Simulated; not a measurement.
# B2H4O: a spread of methods and bases

Aim: run B2H4O under a spread of inputs, and see what each costs and gives.

Computed with an electronic-structure code, Gaussian basis. Level: the settings change from run to run.

1 further run of the same task is left out (it didn't finish).

## (1) The molecule

The geometry comes from an earlier relaxation with PBE0-D4 in a triple-zeta def2 set; it is a stationary point, not always the lowest conformer.

SMILES `BBO`, 7 atoms, charge 0, spin multiplicity 1.

Atoms are counted from 1 here; the program's logs count them from 0.

Bond lengths: B1–B2 1.671 Å, B1–H4 1.200 Å, B1–H5 1.200 Å, B2–O3 1.357 Å, B2–H6 1.214 Å, O3–H7 0.960 Å. Angles: B2–B1–H4 122.0°, B2–B1–H5 122.0°, H4–B1–H5 115.8°, B1–B2–O3 123.3°, B1–B2–H6 118.1°, O3–B2–H6 118.6°, B2–O3–H7 113.4°.

## (2) B97/6-31G

Options: high accuracy.

in.yaml

```yaml
crystal:
  periodic: [false, false, false]
  atoms:
    - {symbol: B, position_ang: [-1.002971, 0.182913, -0.642538]}
    - {symbol: B, position_ang: [0.324573, 0.033139, 0.360837]}
    - {symbol: O, position_ang: [1.391762, -0.754733, 0.073514]}
    - {symbol: H, position_ang: [-1.975391, -0.508287, -0.516977]}
    - {symbol: H, position_ang: [-1.080944, 1.050077, -1.467807]}
    - {symbol: H, position_ang: [0.330014, 0.663048, 1.398386]}
    - {symbol: H, position_ang: [2.074156, -0.734258, 0.748986]}
basis:
  gaussian: {orbitals: 6-31G}
hamiltonian: {xc: {name: B97}}
accuracy: high
```

Launch:

```console
$ dft run in.yaml --threads 2 --pin off --events-out ev --progress --plain --max-ram 4352MiB
```

Log:

```text
Functional definition: B97
  name "B97"
  cite "Becke, J. Chem. Phys. 107, 8554 (1997) doi:10.1063/1.475007"
  parameter cx = 0.1943
  parameter cx0 = 0.8094
  parameter cx1 = 0.5073
  parameter cx2 = 0.7481
  parameter css0 = 0.1737
  parameter css1 = 2.3487
  parameter css2 = -2.4868
  parameter cos0 = 0.9454
  parameter cos1 = 0.7471
  parameter cos2 = -4.5961
  exchange = spin_sum(e_x_unif_s*poly(b97_u_x, cx0, cx1, cx2)) + cx*exact_x
  correlation = spin_sum(e_c_pw_same_spin*poly(b97_u_same, css0, css1, css2))
      + integral(e_c_pw_opposite_spin*poly(b97_u_opposite, cos0, cos1, cos2))
855 factors; integrals over basis functions are off by at most 3.0e-9 eV
mean field evaluation 1: about -3459.2944 eV, gradient 4.1e1 eV
mean field evaluation 2: about -3453.6929 eV, gradient 6.9e1 eV
mean field evaluation 4: about -3462.4363 eV, gradient 1.2e0 eV
mean field evaluation 8: about -3462.4256 eV, gradient 6.3e-3 eV
mean field evaluation 16: about -3462.4256 eV, gradient 3.4e-7 eV
mean field -3462.42557657 eV, -127.2417930225 hartree, gradient 9.4e-9 eV, S^2 0.000000; 0 other end points of the search recorded, 0 dependent functions left out
reference -3462.42557798 eV, -127.2417930746 hartree; 11, 11 occupied and 24, 24 virtual orbitals, 855 factors
Total energy: -3462.42557798 eV, -127.2417930746 hartree
```

Wall time 3.2 s (2 threads of Arm Neoverse V2, shared host).

## (3) SPW92/cc-pVTZ-DK

in.yaml, as its differences from that of step 2:

```diff
@@ -11,4 +11,4 @@
 basis:
-  gaussian: {orbitals: 6-31G}
-hamiltonian: {xc: {name: B97}}
-accuracy: high
+  gaussian: {orbitals: cc-pVTZ-DK}
+hamiltonian: {xc: {name: SPW92}}
+output: {forces: true}
```

Same command.

Log (excerpt; [...] marks lines left out):

```text
Functional definition: SPW92
  name "SPW92"
  cite "Dirac, Proc. Camb. Phil. Soc. 26, 376 (1930) doi:10.1017/S0305004100016108"
  cite "Slater, Phys. Rev. 81, 385 (1951) doi:10.1103/PhysRev.81.385"
  cite "Perdew & Wang, Phys. Rev. B 45, 13244 (1992) doi:10.1103/PhysRevB.45.13244"
[...]
833 factors; their error is unknown
[...]
mean field -3436.35703099 eV, -126.2837916423 hartree, gradient 1.7e-5 eV, S^2 0.000000; 0 other end points of the search recorded, 0 dependent functions left out
[...]
reference -3436.35706603 eV, -126.2837929300 hartree; 11, 11 occupied and 135, 135 virtual orbitals, 833 factors
Total energy: -3436.35706603 eV, -126.2837929300 hartree
Relativity: scalar
Atom 0 at    -1.002971     0.182913    -0.642538 Å, force     0.483191    -0.059918     0.356332 eV/Å
Atom 1 at     0.324573     0.033139     0.360837 Å, force    -0.159632    -0.206485    -0.488368 eV/Å
Atom 2 at     1.391762    -0.754733     0.073514 Å, force    -0.554877     0.092391    -0.370715 eV/Å
Atom 3 at    -1.975391    -0.508287    -0.516977 Å, force    -0.164985    -0.092020     0.023799 eV/Å
Atom 4 at    -1.080944     1.050077    -1.467807 Å, force    -0.029234     0.144497    -0.120510 eV/Å
Atom 5 at     0.330014     0.663048     1.398386 Å, force    -0.024098     0.109173     0.156160 eV/Å
Atom 6 at     2.074156    -0.734258     0.748986 Å, force     0.449634     0.012361     0.443301 eV/Å
Dipole moment:     0.233967     0.002106     0.223534 e Å
```

Run time: 0.8 s. Hardware: 2 threads of Arm Neoverse V2, shared host.

Largest force 0.674 eV/Å, dipole 1.55 D.

## (4) LC-wPBE/def2-SVP

Set apart from the defaults: the search for lower states set to light.

in.yaml, as its differences from that of step 3:

```diff
@@ -11,4 +11,4 @@
 basis:
-  gaussian: {orbitals: cc-pVTZ-DK}
-hamiltonian: {xc: {name: SPW92}}
-output: {forces: true}
+  gaussian: {orbitals: def2-SVP}
+hamiltonian: {xc: {name: LC-wPBE}}
+scf: {lower_state_search: light}
```

Launched as before.

Log (excerpt; [...] marks lines left out):

```text
Functional definition: LC-wPBE
  name "LC-wPBE"
  cite "Vydrov & Scuseria, J. Chem. Phys. 125, 234109 (2006) doi:10.1063/1.2409292"
  cite "Heyd & Scuseria, J. Chem. Phys. 120, 7274 (2004) doi:10.1063/1.1668634"
  cite "Ernzerhof & Perdew, J. Chem. Phys. 109, 3313 (1998) doi:10.1063/1.476928"
  cite "Perdew, Burke & Ernzerhof, Phys. Rev. Lett. 77, 3865 (1996) doi:10.1103/PhysRevLett.77.3865"
  parent pbe
[...]
683 factors; their error is unknown
206 factors; integrals over basis functions are off by at most 3.0e-5 eV
[...]
mean field -3459.59765415 eV, -127.1378687904 hartree, gradient 7.1e-5 eV, S^2 0.000000; 0 other end points of the search recorded, 0 dependent functions left out
reference -3459.59765415 eV, -127.1378687906 hartree; 11, 11 occupied and 51, 51 virtual orbitals, 683 factors
Total energy: -3459.59765415 eV, -127.1378687906 hartree
```

Wall time 0.55 s (2 threads of Arm Neoverse V2, shared host).

## (5) PBE-QIDH/pcseg-2

This run has atoms shaken by 0.08 Å.

in.yaml

```yaml
crystal:
  periodic: [false, false, false]
  atoms:
    - {symbol: B, position_ang: [-1.063093, 0.188101, -0.548485]}
    - {symbol: B, position_ang: [0.280506, -0.010543, 0.513772]}
    - {symbol: O, position_ang: [1.345079, -0.803838, -0.001992]}
    - {symbol: H, position_ang: [-2.109342, -0.444696, -0.569403]}
    - {symbol: H, position_ang: [-1.071593, 1.101197, -1.526456]}
    - {symbol: H, position_ang: [0.497679, 0.671038, 1.449473]}
    - {symbol: H, position_ang: [2.085371, -0.810742, 0.872188]}
basis:
  gaussian: {orbitals: pcseg-2}
hamiltonian: {xc: {name: PBE-QIDH}}
output: {forces: true}
```

The command is unchanged.

Log (excerpt; [...] marks lines left out):

```text
Functional definition: PBE-QIDH
  name "PBE-QIDH"
  cite "Brémond, Sancho-García, Pérez-Jiménez & Adamo, J. Chem. Phys. 141, 031101 (2014) doi:10.1063/1.4890314"
  cite "Perdew, Burke & Ernzerhof, Phys. Rev. Lett. 77, 3865 (1996) doi:10.1103/PhysRevLett.77.3865"
[...]
852 factors; integrals over basis functions are off by at most 9.9e-4 eV
[...]
mean field -3455.28281122 eV, -126.9793012374 hartree, gradient 2.9e-6 eV, S^2 0.000000; 0 other end points of the search recorded, 0 dependent functions left out
3 core orbitals not correlated: weight in the atoms' cores, before any rotation towards them, 1.000 or more for the frozen orbitals, at most 0.000 for the correlated occupied ones
reference -3455.28282670 eV, -126.9793018063 hartree; 8, 8 occupied and 135, 135 virtual orbitals, 852 factors
second order -13.64727136 eV of doubles, -0.00000000 eV of singles
[...]
Total energy: -3459.83191715 eV, -127.1464777971 hartree
Atom 0 at    -1.063093     0.188101    -0.548485 Å, force    -0.472241     1.019640    -1.445248 eV/Å
Atom 1 at     0.280506    -0.010543     0.513772 Å, force     1.128427    -0.552192    -2.559230 eV/Å
Atom 2 at     1.345079    -0.803838    -0.001992 Å, force     1.777363     0.989196     5.711721 eV/Å
Atom 3 at    -2.109342    -0.444696    -0.569403 Å, force     0.678396     0.252404     0.233886 eV/Å
Atom 4 at    -1.071593     1.101197    -1.526456 Å, force     0.282060    -1.551633     1.889995 eV/Å
Atom 5 at     0.497679     0.671038     1.449473 Å, force    -0.153599    -0.069170     0.644829 eV/Å
Atom 6 at     2.085371    -0.810742     0.872188 Å, force    -3.240406    -0.088245    -4.475952 eV/Å
Dipole moment:     0.156326     0.009752     0.368482 e Å
```

Run time: 5 s. Hardware: 2 threads of Arm Neoverse V2, shared host; peak memory 0.46 GiB.

Largest force 6.063 eV/Å, dipole 1.92 D.

## (6) PBEsol/def2-SVPD

Set apart from the defaults: a point charge of 1.00 e beside it, D3(BJ) dispersion, the search for lower states set to full.

in.yaml

```yaml
crystal:
  periodic: [false, false, false]
  atoms:
    - {symbol: B, position_ang: [-1.002971, 0.182913, -0.642538]}
    - {symbol: B, position_ang: [0.324573, 0.033139, 0.360837]}
    - {symbol: O, position_ang: [1.391762, -0.754733, 0.073514]}
    - {symbol: H, position_ang: [-1.975391, -0.508287, -0.516977]}
    - {symbol: H, position_ang: [-1.080944, 1.050077, -1.467807]}
    - {symbol: H, position_ang: [0.330014, 0.663048, 1.398386]}
    - {symbol: H, position_ang: [2.074156, -0.734258, 0.748986]}
basis:
  gaussian: {orbitals: def2-SVPD, point_charges: [{charge: 1.00, position_ang: [6.215, -0.835, -0.880]}]}
hamiltonian: {xc: {name: PBEsol}, dispersion: d3bj}
scf: {lower_state_search: full}
output: {forces: true}
```

Launched as before.

Log (excerpt; [...] marks lines left out):

```text
Functional definition: PBEsol
  name "PBEsol"
  cite "Perdew et al., Phys. Rev. Lett. 100, 136406 (2008) doi:10.1103/PhysRevLett.100.136406"
  cite "Perdew, Burke & Ernzerhof, Phys. Rev. Lett. 77, 3865 (1996) doi:10.1103/PhysRevLett.77.3865"
  parent pbesol
[...]
759 factors; their error is unknown
[...]
mean field -3442.93673052 eV, -126.5255911403 hartree, gradient 4.8e-5 eV, S^2 0.000000; 1 other end points of the search recorded, 0 dependent functions left out
[...]
reference -3442.93677037 eV, -126.5255926048 hartree; 11, 11 occupied and 84, 84 virtual orbitals, 759 factors
Total energy: -3442.96514508 eV, -126.5266353560 hartree
Atom 0 at    -1.002971     0.182913    -0.642538 Å, force     0.320602    -0.041593     0.255130 eV/Å
Atom 1 at     0.324573     0.033139     0.360837 Å, force    -0.598414     0.139980    -0.246927 eV/Å
Atom 2 at     1.391762    -0.754733     0.073514 Å, force     0.330704    -0.376039    -0.649822 eV/Å
Atom 3 at    -1.975391    -0.508287    -0.516977 Å, force    -0.364736    -0.263286     0.054848 eV/Å
Atom 4 at    -1.080944     1.050077    -1.467807 Å, force    -0.027381     0.344349    -0.330418 eV/Å
Atom 5 at     0.330014     0.663048     1.398386 Å, force     0.034121     0.201544     0.345004 eV/Å
Atom 6 at     2.074156    -0.734258     0.748986 Å, force     0.309409     0.000601     0.619196 eV/Å
Dipole moment:     0.055618     0.044337     0.226464 e Å
```

Wall time 1.1 s (2 threads of Arm Neoverse V2, shared host).

Largest force 0.820 eV/Å, dipole 1.14 D.

## (7) CAM-B3LYP/def2-TZVPP

Options: D3(BJ) with three-body dispersion, relativity set to scalar.

in.yaml, as its differences from that of step 6:

```diff
@@ -11,5 +11,4 @@
 basis:
-  gaussian: {orbitals: def2-SVPD, point_charges: [{charge: 1.00, position_ang: [6.215, -0.835, -0.880]}]}
-hamiltonian: {xc: {name: PBEsol}, dispersion: d3bj}
-scf: {lower_state_search: full}
+  gaussian: {orbitals: def2-TZVPP}
+hamiltonian: {xc: {name: CAM-B3LYP}, dispersion: d3bjatm, pseudopotentials: {relativity: scalar}}
 output: {forces: true}
```

The command is unchanged.

Log (excerpt; [...] marks lines left out):

```text
Functional definition: CAM-B3LYP
  name "CAM-B3LYP"
  cite "Yanai, Tew & Handy, Chem. Phys. Lett. 393, 51 (2004) doi:10.1016/j.cplett.2004.06.011"
  cite "Iikura, Tsuneda, Yanai & Hirao, J. Chem. Phys. 115, 3540 (2001) doi:10.1063/1.1383587"
  cite "Becke, Phys. Rev. A 38, 3098 (1988) doi:10.1103/PhysRevA.38.3098"
  cite "Lee, Yang & Parr, Phys. Rev. B 37, 785 (1988) doi:10.1103/PhysRevB.37.785"
  cite "Vosko, Wilk & Nusair, Can. J. Phys. 58, 1200 (1980) doi:10.1139/p80-159"
[...]
  # Exact exchange under (alpha + beta erf(omega r))/r, Becke's under what is left of 1/r.
[...]
725 factors; their error is unknown
216 factors; integrals over basis functions are off by at most 1.4e-5 eV
[...]
mean field -3466.10673488 eV, -127.3770730955 hartree, gradient 3.1e-5 eV, S^2 0.000000; 0 other end points of the search recorded, 0 dependent functions left out
[...]
reference -3466.10685184 eV, -127.3770773934 hartree; 11, 11 occupied and 138, 138 virtual orbitals, 725 factors
Total energy: -3466.16568358 eV, -127.3792394202 hartree
Relativity: scalar
Atom 0 at    -1.002971     0.182913    -0.642538 Å, force    -0.090962     0.015796    -0.059691 eV/Å
Atom 1 at     0.324573     0.033139     0.360837 Å, force    -0.047874     0.065695     0.062888 eV/Å
Atom 2 at     1.391762    -0.754733     0.073514 Å, force    -0.021816     0.074572     0.101515 eV/Å
Atom 3 at    -1.975391    -0.508287    -0.516977 Å, force     0.129490     0.079591    -0.016471 eV/Å
Atom 4 at    -1.080944     1.050077    -1.467807 Å, force     0.018888    -0.113106     0.101103 eV/Å
Atom 5 at     0.330014     0.663048     1.398386 Å, force     0.028740    -0.093617    -0.126518 eV/Å
Atom 6 at     2.074156    -0.734258     0.748986 Å, force    -0.016467    -0.028931    -0.062826 eV/Å
Dipole moment:     0.203147     0.023858     0.230188 e Å
```

Run time: 1.9 s. Hardware: 2 threads of Arm Neoverse V2, shared host.

Largest force 0.160 eV/Å, dipole 1.48 D.

## (8) PBE0-DH/ANO-RCC-VTZP

in.yaml, as its differences from that of step 7:

```diff
@@ -11,4 +11,4 @@
 basis:
-  gaussian: {orbitals: def2-TZVPP}
-hamiltonian: {xc: {name: CAM-B3LYP}, dispersion: d3bjatm, pseudopotentials: {relativity: scalar}}
+  gaussian: {orbitals: ANO-RCC-VTZP}
+hamiltonian: {xc: {name: PBE0-DH}}
 output: {forces: true}
```

The command is unchanged.

Log (excerpt; [...] marks lines left out):

```text
Functional definition: PBE0-DH
  name "PBE0-DH"
  cite "Brémond & Adamo, J. Chem. Phys. 135, 024106 (2011) doi:10.1063/1.3604569"
  cite "Perdew, Burke & Ernzerhof, Phys. Rev. Lett. 77, 3865 (1996) doi:10.1103/PhysRevLett.77.3865"
[...]
860 factors; integrals over basis functions are off by at most 1.2e-3 eV
[...]
mean field -3461.89228964 eV, -127.2221950894 hartree, gradient 2.0e-6 eV, S^2 0.000000; 0 other end points of the search recorded, 0 dependent functions left out
3 core orbitals not correlated: weight in the atoms' cores, before any rotation towards them, 1.000 or more for the frozen orbitals, at most 0.000 for the correlated occupied ones
reference -3461.89231474 eV, -127.2221960119 hartree; 8, 8 occupied and 135, 135 virtual orbitals, 860 factors
second order -14.64230761 eV of doubles, -0.00000000 eV of singles
[...]
Total energy: -3463.72260319 eV, -127.2894578719 hartree
Relativity: scalar
Atom 0 at    -1.002971     0.182913    -0.642538 Å, force    -0.143174     0.012208    -0.114690 eV/Å
Atom 1 at     0.324573     0.033139     0.360837 Å, force     0.170864    -0.021391     0.125930 eV/Å
Atom 2 at     1.391762    -0.754733     0.073514 Å, force     0.095629     0.108522     0.267633 eV/Å
Atom 3 at    -1.975391    -0.508287    -0.516977 Å, force     0.099050     0.060272    -0.008492 eV/Å
Atom 4 at    -1.080944     1.050077    -1.467807 Å, force     0.016549    -0.083464     0.079209 eV/Å
Atom 5 at     0.330014     0.663048     1.398386 Å, force     0.018541    -0.074880    -0.105403 eV/Å
Atom 6 at     2.074156    -0.734258     0.748986 Å, force    -0.257458    -0.001268    -0.244187 eV/Å
Dipole moment:     0.194271     0.025724     0.224897 e Å
```

It took 12 s on 2 threads of Arm Neoverse V2, shared host; peak memory 0.51 GiB.

Largest force 0.355 eV/Å, dipole 1.43 D.

## (9) PBE0/6-31G*

Set apart from the defaults: atoms shaken by 0.03 Å, D3(BJ) dispersion.

in.yaml

```yaml
crystal:
  periodic: [false, false, false]
  atoms:
    - {symbol: B, position_ang: [-1.008139, 0.156050, -0.634655]}
    - {symbol: B, position_ang: [0.360651, 0.046363, 0.394988]}
    - {symbol: O, position_ang: [1.401217, -0.727138, 0.077984]}
    - {symbol: H, position_ang: [-1.952494, -0.498699, -0.502847]}
    - {symbol: H, position_ang: [-1.061073, 1.043556, -1.492249]}
    - {symbol: H, position_ang: [0.311398, 0.687780, 1.370449]}
    - {symbol: H, position_ang: [2.077895, -0.790682, 0.738729]}
basis:
  gaussian: {orbitals: "6-31G*"}
hamiltonian: {xc: {name: PBE0}, dispersion: d3bj}
output: {forces: true}
```

The command is unchanged.

Log (excerpt; [...] marks lines left out):

```text
Functional definition: PBE0
  name "PBE0"
  cite "Adamo & Barone, J. Chem. Phys. 110, 6158 (1999) doi:10.1063/1.478522"
  cite "Perdew, Burke & Ernzerhof, Phys. Rev. Lett. 77, 3865 (1996) doi:10.1103/PhysRevLett.77.3865"
  parent pbe
[...]
534 factors; integrals over basis functions are off by at most 9.3e-4 eV
[...]
mean field -3459.93125495 eV, -127.1501283936 hartree, gradient 5.1e-5 eV, S^2 0.000000; 0 other end points of the search recorded, 0 dependent functions left out
[...]
reference -3459.93127351 eV, -127.1501290760 hartree; 11, 11 occupied and 42, 42 virtual orbitals, 534 factors
Total energy: -3459.99860634 eV, -127.1526035116 hartree
Atom 0 at    -1.008139     0.156050    -0.634655 Å, force     1.475570     1.227477    -0.255991 eV/Å
Atom 1 at     0.360651     0.046363     0.394988 Å, force    -1.526821     0.033261    -1.239133 eV/Å
Atom 2 at     1.401217    -0.727138     0.077984 Å, force     0.165547    -0.686472    -0.783526 eV/Å
Atom 3 at    -1.952494    -0.498699    -0.502847 Å, force    -0.983549    -0.670621     0.084871 eV/Å
Atom 4 at    -1.061073     1.043556    -1.492249 Å, force    -0.044460    -0.525589     0.433348 eV/Å
Atom 5 at     0.311398     0.687780     1.370449 Å, force     0.228670     0.494323     1.071075 eV/Å
Atom 6 at     2.077895    -0.790682     0.738729 Å, force     0.685043     0.127621     0.689357 eV/Å
Dipole moment:     0.261826    -0.039244     0.267703 e Å
```

Wall time 0.55 s (2 threads of Arm Neoverse V2, shared host).

Largest force 1.967 eV/Å, dipole 1.81 D.

## (10) wB97M-V/aug-cc-pVDZ

Set apart from the defaults: atoms shaken by 0.15 Å, high accuracy.

in.yaml

```yaml
crystal:
  periodic: [false, false, false]
  atoms:
    - {symbol: B, position_ang: [-0.946655, 0.150882, -0.618870]}
    - {symbol: B, position_ang: [0.243396, -0.050924, 0.553948]}
    - {symbol: O, position_ang: [1.598815, -0.624591, 0.049902]}
    - {symbol: H, position_ang: [-1.776615, -0.488988, -0.540038]}
    - {symbol: H, position_ang: [-1.258299, 1.097554, -1.413914]}
    - {symbol: H, position_ang: [0.017480, 0.702675, 1.585091]}
    - {symbol: H, position_ang: [2.113523, -0.580264, 0.505020]}
basis:
  gaussian: {orbitals: aug-cc-pVDZ}
hamiltonian: {xc: {name: wB97M-V}}
accuracy: high
output: {forces: true}
```

Launched as before.

Log (excerpt; [...] marks lines left out):

```text
Functional definition: wB97M-V
  name "wB97M-V"
  cite "Mardirossian & Head-Gordon, J. Chem. Phys. 144, 214110 (2016) doi:10.1063/1.4952647"
  cite "Becke, J. Chem. Phys. 107, 8554 (1997) doi:10.1063/1.475007"
  cite "Vydrov & Van Voorhis, J. Chem. Phys. 133, 244103 (2010) doi:10.1063/1.3521275"
  # Of w^i u^j: cxij and so on, Table III.
[...]
  gx(w, u) = 1 - cx + cx01*u + cx10*w
  gss(w, u) = css00 + css04*u^4 + css10*w + css20*w^2 + css43*w^4*u^3
  gos(w, u) = cos00 + cos10*w + (cos20 + cos21*u)*w^2 + (cos60 + cos61*u)*w^6
[...]
      + integral(e_c_pw_mod_opposite_spin*gos(b97_w_opposite, b97_u_opposite)) + vv10(b, c)
2039 factors; integrals over basis functions are off by at most 3.2e-9 eV
500 factors; integrals over basis functions are off by at most 2.3e-9 eV
[...]
mean field -3457.82584245 eV, -127.0727559116 hartree, gradient 1.8e-8 eV, S^2 0.000000; 0 other end points of the search recorded, 0 dependent functions left out
[...]
reference -3457.82585647 eV, -127.0727564269 hartree; 11, 11 occupied and 94, 94 virtual orbitals, 2039 factors
Total energy: -3457.82585647 eV, -127.0727564269 hartree
Atom 0 at    -0.946655     0.150882    -0.618870 Å, force     2.804330     3.548189    -0.417898 eV/Å
Atom 1 at     0.243396    -0.050924     0.553948 Å, force     3.354366     0.962103    -2.075461 eV/Å
Atom 2 at     1.598815    -0.624591     0.049902 Å, force   -34.978348    -1.219619   -25.525110 eV/Å
Atom 3 at    -1.776615    -0.488988    -0.540038 Å, force    -4.146218    -3.493403     0.198247 eV/Å
Atom 4 at    -1.258299     1.097554    -1.413914 Å, force     1.029716    -0.865650     0.898292 eV/Å
Atom 5 at     0.017480     0.702675     1.585091 Å, force     0.807002    -1.565796    -0.793034 eV/Å
Atom 6 at     2.113523    -0.580264     0.505020 Å, force    31.129153     2.634177    27.714964 eV/Å
Dipole moment:    -0.009271     0.003865     0.247825 e Å
```

Run time: 31 s. Hardware: 2 threads of Arm Neoverse V2, shared host; peak memory 0.54 GiB.

Largest force 43.319 eV/Å, dipole 1.19 D.

## (11) The runs in one table

```csv
level,charge,multiplicity,geometry,functions,energy (eV),time
B97/6-31G,0,1,relaxed,35,-3462.426,3.2 s
SPW92/cc-pVTZ-DK,0,1,relaxed,146,-3436.357,0.8 s
LC-wPBE/def2-SVP,0,1,relaxed,62,-3459.598,0.55 s
PBE-QIDH/pcseg-2,0,1,shaken,146,-3459.832,5 s
PBEsol/def2-SVPD,0,1,"relaxed, point charge",95,-3442.965,1.1 s
CAM-B3LYP/def2-TZVPP,0,1,relaxed,149,-3466.166,1.9 s
PBE0-DH/ANO-RCC-VTZP,0,1,relaxed,146,-3463.723,12 s
PBE0/6-31G*,0,1,shaken,53,-3459.999,0.55 s
wB97M-V/aug-cc-pVDZ,0,1,shaken,105,-3457.826,31 s
```

## (12) What came out

```
                                         quantity                      value
                                             runs                          9
                                         quickest   LC-wPBE/def2-SVP, 0.55 s
                                          slowest  wB97M-V/aug-cc-pVDZ, 31 s
spread of total energies, same state and geometry                    29.8 eV
                  dipole, same state and geometry             1.43 to 1.55 D
```

wB97M-V/aug-cc-pVDZ took 56 times as long as LC-wPBE/def2-SVP. The jobs differ in tasks and options as well as level. Total energies at one charge and spin differ by 30 eV between levels, so only differences within one level mean anything. At the PBE0-D4/def2-TZVP geometry and in the same state, runs without warnings or point charges leave forces up to 0.67 eV/Å (SPW92/cc-pVTZ-DK), against 43.3 eV/Å where the atoms were moved. At that geometry and state the dipole changes by 8 % between the lowest and highest value.
